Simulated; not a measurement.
# P₂F (sextet): correlated methods under varied settings

What do other methods and options give for P₂F (sextet) at this geometry, and how long do they take?

Method: the settings change from run to run; program: unnamed code, Gaussian basis.

33 further runs of the same task are left out: 11 for a known fault of the program, 10 that didn't finish, 12 set aside as unsound or not needed.

## (1) The system

The geometry is a PBE0/def2-TZVP stationary point (not a proven minimum) of the parent state, kept for this charge and spin.

3 atoms, charge 0, spin multiplicity 6.

Atoms are counted from 1 here; the program's logs count them from 0.

Bond lengths: F1–P2 1.607 Å, P2–P3 2.278 Å. Angles: F1–P2–P3 98.1°.

## (2) HF/def2-SVP

Contents of in.yaml:

```yaml
crystal:
  periodic: [false, false, false]
  atoms:
    - {symbol: F, position_ang: [0.000000, -0.771205, 1.406859]}
    - {symbol: P, position_ang: [0.000000, 0.637627, 0.634340]}
    - {symbol: P, position_ang: [0.000000, -0.164593, -1.497266]}
basis:
  gaussian: {orbitals: def2-SVP, fitting: {mean_field: def2-universal-jkfit}}
magnetization: {spin_polarized: true, initial_magnetization: 5}
hamiltonian: {xc: hf, pseudopotentials: {relativity: none}}
accuracy: high
output: {orbitals: {seedname: orbitals}}
```

The run is started by

```sh
dft run in.yaml --threads 1 --pin off --events-out ev --progress --plain --max-ram 2393MiB
```

Standard output:

```text
Functional definition: HF
  name "HF"
  cite "Fock, Z. Phys. 61, 126 (1930) doi:10.1007/BF01340294"
  parent pbe
  exchange = exact_x
  correlation = 0
333 factors; integrals over basis functions are off by at most 8.7e-2 eV
mean field evaluation 1: about -21234.1980 eV, gradient 1.4e1 eV
mean field evaluation 2: about -21235.4178 eV, gradient 6.7e0 eV
mean field evaluation 4: about -21235.9297 eV, gradient 2.0e0 eV
mean field evaluation 8: about -21236.3210 eV, gradient 6.4e-1 eV
mean field evaluation 16: about -21236.5248 eV, gradient 1.6e-8 eV
mean field evaluation 32: about -21234.7435 eV, gradient 8.5e0 eV
mean field evaluation 64: about -21235.9312 eV, gradient 2.0e0 eV
mean field -21236.52482895 eV, -780.4278928303 hartree, gradient 1.6e-8 eV, S^2 8.763249; 0 other end points of the search recorded, 0 dependent functions left out
reference -21236.52482895 eV, -780.4278928303 hartree; 22, 17 occupied and 28, 33 virtual orbitals, 333 factors
Total energy: -21236.52482895 eV, -780.4278928303 hartree
```

It took 4.6 s on 1 thread of Intel Xeon at 2.50GHz, shared host.

From the report: ⟨S²⟩ of the determinant 8.763 (pure sextet: 8.75).

## (3) HF/STO-3G

Contents of in.yaml:

```yaml
crystal:
  periodic: [false, false, false]
  atoms:
    - {symbol: F, position_ang: [0.000000, -0.771205, 1.406859]}
    - {symbol: P, position_ang: [0.000000, 0.637627, 0.634340]}
    - {symbol: P, position_ang: [0.000000, -0.164593, -1.497266]}
basis:
  gaussian: {orbitals: STO-3G, fitting: {mean_field: def2-universal-jkfit}, point_charges: [{charge: -0.50, position_ang: [4.644, 0.317, -0.191]}]}
magnetization: {spin_polarized: false, initial_magnetization: 5}
hamiltonian: {xc: hf}
accuracy: high
output: {forces: true, orbitals: {seedname: orbitals}}
```

Launched as before.

Standard output (excerpt; [...] marks lines left out):

```text
Functional definition: HF
  name "HF"
  cite "Fock, Z. Phys. 61, 126 (1930) doi:10.1007/BF01340294"
  parent pbe
[...]
333 factors; integrals over basis functions are off by at most 8.1e-3 eV
[...]
mean field -20997.22928503 eV, -771.6339437917 hartree, gradient 1.5e-8 eV, S^2 8.750000; 0 other end points of the search recorded, 0 dependent functions left out
[...]
reference -20997.22928503 eV, -771.6339437917 hartree; 22, 17 occupied and 1, 6 virtual orbitals, 333 factors
Total energy: -20997.22928503 eV, -771.6339437917 hartree
Atom 0 at     0.000000    -0.771205     1.406859 Å, force    -0.020357    -1.080366     0.146774 eV/Å
Atom 1 at     0.000000     0.637627     0.634340 Å, force     0.033797     5.118416     9.812426 eV/Å
Atom 2 at     0.000000    -0.164593    -1.497266 Å, force     0.008158    -4.044308    -9.955908 eV/Å
Dipole moment:     0.035196     0.166675    -0.122084 e Å
```

Wall time 0.89 s (1 thread of Intel Xeon at 2.50GHz, shared host).

## (4) CASSCF(7,6)/6-31G

Contents of in.yaml:

```yaml
crystal:
  periodic: [false, false, false]
  atoms:
    - {symbol: F, position_ang: [0.000000, -0.771205, 1.406859]}
    - {symbol: P, position_ang: [0.000000, 0.637627, 0.634340]}
    - {symbol: P, position_ang: [0.000000, -0.164593, -1.497266]}
basis:
  gaussian: {orbitals: 6-31G}
magnetization: {spin_polarized: false, initial_magnetization: 5}
hamiltonian: {pseudopotentials: {relativity: scalar}}
correlation: {active_space: {window: {electrons: 7, orbitals: 6}}}
scf: {lower_state_search: light}
```

The command is unchanged.

Standard output:

```text
Functional definition: HF
  name "HF"
  cite "Fock, Z. Phys. 61, 126 (1930) doi:10.1007/BF01340294"
  parent pbe
  exchange = exact_x
  correlation = 0
362 factors; integrals over basis functions are off by at most 1.5e-4 eV
mean field evaluation 1: about -21280.8541 eV, gradient 2.2e1 eV
mean field evaluation 2: about -21281.2061 eV, gradient 2.2e1 eV
mean field evaluation 4: about -21283.4405 eV, gradient 2.9e0 eV
mean field evaluation 8: about -21283.7894 eV, gradient 1.0e0 eV
mean field evaluation 16: about -21283.8694 eV, gradient 4.6e-5 eV
mean field -21283.86940485 eV, -782.1677739035 hartree, gradient 1.7e-6 eV, S^2 8.750000; 1 other end points of the search recorded, 0 dependent functions left out
reference -21283.86940485 eV, -782.1677739035 hartree; 22, 17 occupied and 13, 18 virtual orbitals, 362 factors
state -21283.86940485 eV, -782.1677739035 hartree
Total energy: -21283.86940485 eV, -782.1677739035 hartree
Relativity: scalar
```

Run time: 3.1 s. Hardware: 1 thread of Intel Xeon at 2.50GHz, shared host.

From the report: 6 determinants; active occupations 2.00, 1.00, 1.00, 1.00, 1.00, 1.00. With so small a space the active step adds no correlation: the energy is the mean field's.

## (5) BCCD on UHF/def2-SVP

Contents of in.yaml:

```yaml
crystal:
  periodic: [false, false, false]
  atoms:
    - {symbol: F, position_ang: [0.000000, -0.771205, 1.406859]}
    - {symbol: P, position_ang: [0.000000, 0.637627, 0.634340]}
    - {symbol: P, position_ang: [0.000000, -0.164593, -1.497266]}
basis:
  gaussian: {orbitals: def2-SVP, point_charges: [{charge: 0.50, position_ang: [3.172, 0.219, -0.890]}]}
magnetization: {spin_polarized: true, initial_magnetization: 5}
correlation: {method: bccd, electrons: outside_noble_gas}
scf: {omitted_lower_state_checks: [cluster_reference]}
```

Launched as before.

Standard output (excerpt; [...] marks lines left out):

```text
Functional definition: HF
  name "HF"
  cite "Fock, Z. Phys. 61, 126 (1930) doi:10.1007/BF01340294"
  parent pbe
[...]
448 factors; integrals over basis functions are off by at most 9.2e-4 eV
[...]
mean field -21236.46708438 eV, -780.4257707566 hartree, gradient 3.4e-6 eV, S^2 8.763408; 3 other end points of the search recorded, 0 dependent functions left out
11 core orbitals not correlated: weight in the atoms' cores, before any rotation towards them, 1.000 or more for the frozen orbitals, at most 0.000 for the correlated occupied ones
reference -21236.46708438 eV, -780.4257707566 hartree; 11, 6 occupied and 28, 33 virtual orbitals, 448 factors
second order -9.20041262 eV of doubles, -0.00000000 eV of singles
cycle   1  -9.66495644 eV  change   -4.6e-1 eV  update   9.2e-2
[...]
cycle  15  -10.04056938 eV  change    8.7e-6 eV  update   9.5e-6
Total energy: -21246.50765377 eV, -780.7947548757 hartree
Checks for a lower state left out: cluster_reference
```

It took 8.5 s on 1 thread of Intel Xeon at 2.50GHz, shared host.

From the report: ⟨S²⟩ of the determinant 8.763 (pure sextet: 8.75); correlation -10.0406 eV; largest double amplitude 0.06.

## (6) BCCD on UHF/6-31G

Contents of in.yaml:

```yaml
crystal:
  periodic: [false, false, false]
  atoms:
    - {symbol: F, position_ang: [0.000000, -0.771205, 1.406859]}
    - {symbol: P, position_ang: [0.000000, 0.637627, 0.634340]}
    - {symbol: P, position_ang: [0.000000, -0.164593, -1.497266]}
basis:
  gaussian: {orbitals: 6-31G, point_charges: [{charge: -0.50, position_ang: [3.591, -0.168, -0.707]}]}
magnetization: {spin_polarized: true, initial_magnetization: 5}
correlation: {method: bccd, electrons: outside_noble_gas}
accuracy: high
```

Same command.

Standard output (excerpt; [...] marks lines left out):

```text
Functional definition: HF
  name "HF"
  cite "Fock, Z. Phys. 61, 126 (1930) doi:10.1007/BF01340294"
  parent pbe
[...]
699 factors; integrals over basis functions are off by at most 4.6e-9 eV
[...]
mean field -21241.99746752 eV, -780.6290085882 hartree, gradient 5.1e-8 eV, S^2 8.759285; 2 other end points of the search recorded, 0 dependent functions left out
determinant -21241.99746752 eV, -780.6290085882 hartree, with singles and doubles -21246.98113745 eV, -780.8121550802 hartree
determinant -21240.39975098 eV, -780.5702935884 hartree, with singles and doubles -21245.66597005 eV, -780.7638235695 hartree
11 core orbitals not correlated: weight in the atoms' cores, before any rotation towards them, 1.000 or more for the frozen orbitals, at most 0.000 for the correlated occupied ones
reference -21241.99746752 eV, -780.6290085882 hartree; 11, 6 occupied and 13, 18 virtual orbitals, 699 factors
second order -4.66425439 eV of doubles, -0.00000000 eV of singles
cycle   1  -4.96228777 eV  change    2.1e-2 eV  update   1.2e-2
[...]
cycle  26  -4.96229305 eV  change   1.9e-10 eV  update   1.2e-9
Total energy: -21246.95976056 eV, -780.8113694941 hartree
```

Wall time 9.5 s (1 thread of Intel Xeon at 2.50GHz, shared host).

From the report: ⟨S²⟩ of the determinant 8.759 (pure sextet: 8.75); correlation -4.9623 eV; largest double amplitude 0.06.

## (7) CCSD(T) on ROHF/6-31G*

Contents of in.yaml:

```yaml
crystal:
  periodic: [false, false, false]
  atoms:
    - {symbol: F, position_ang: [0.000000, -0.771205, 1.406859]}
    - {symbol: P, position_ang: [0.000000, 0.637627, 0.634340]}
    - {symbol: P, position_ang: [0.000000, -0.164593, -1.497266]}
basis:
  gaussian: {orbitals: "6-31G*"}
magnetization: {spin_polarized: false, initial_magnetization: 5}
correlation: {method: ccsd_t, electrons: outside_noble_gas}
accuracy: high
```

Same command.

Standard output (excerpt; [...] marks lines left out):

```text
Functional definition: HF
  name "HF"
  cite "Fock, Z. Phys. 61, 126 (1930) doi:10.1007/BF01340294"
  parent pbe
[...]
956 factors; integrals over basis functions are off by at most 3.8e-9 eV
[...]
mean field -21243.76792242 eV, -780.6940716060 hartree, gradient 9.5e-8 eV, S^2 8.750000; 4 other end points of the search recorded, 0 dependent functions left out
[...]
determinant -21243.76792242 eV, -780.6940716060 hartree, with singles and doubles -21253.32623503 eV, -781.0453331156 hartree
determinant -21242.43864936 eV, -780.6452217219 hartree, with singles and doubles -21252.23304127 eV, -781.0051589859 hartree
11 core orbitals not correlated: weight in the atoms' cores, before any rotation towards them, 1.000 or more for the frozen orbitals, at most 0.000 for the correlated occupied ones
reference -21243.76792242 eV, -780.6940716060 hartree; 11, 6 occupied and 31, 36 virtual orbitals, 956 factors
second order -8.71351745 eV of doubles, -0.06169568 eV of singles
cycle   1  -9.55835033 eV  change   -3.8e-5 eV  update   1.4e-3
[...]
cycle  23  -9.55891192 eV  change  -1.6e-10 eV  update   1.6e-9
perturbative correction -0.23048466 eV, -0.0084701549 hartree
Total energy: -21253.55731900 eV, -781.0538252946 hartree
```

Wall time 23 s (1 thread of Intel Xeon at 2.50GHz, shared host).

From the report: correlation -9.7894 eV; T1 0.019; largest double amplitude 0.06.

## (8) The runs in one table

| level | correlated | functions | energy (eV) | time |
| --- | --- | --- | --- | --- |
| HF/def2-SVP |  | 50 | -21236.5248 | 4.6 s |
| HF/STO-3G (beside a point charge) |  | 23 | -20997.2293 | 0.89 s |
| CASSCF(7,6)/6-31G (relativity set) |  | 35 | -21283.8694 | 3.1 s |
| BCCD on UHF/def2-SVP (beside a point charge) | outside noble gas | 50 | -21246.5077 | 8.5 s |
| BCCD on UHF/6-31G (beside a point charge) | outside noble gas | 35 | -21246.9598 | 9.5 s |
| CCSD(T) on ROHF/6-31G* | outside noble gas | 53 | -21253.5573 | 23 s |

## (9) Summary of results

| quantity | value |
| --- | --- |
| runs | 6 |
| quickest | HF/STO-3G (beside a point charge), 0.89 s |
| slowest | CCSD(T) on ROHF/6-31G*, 23 s |

In words: Total energies in different bases, with other cores or another treatment of relativity can't be set against each other. CCSD(T) on ROHF/6-31G* took 25 times as long as HF/STO-3G (beside a point charge); the jobs differ in more than the method.
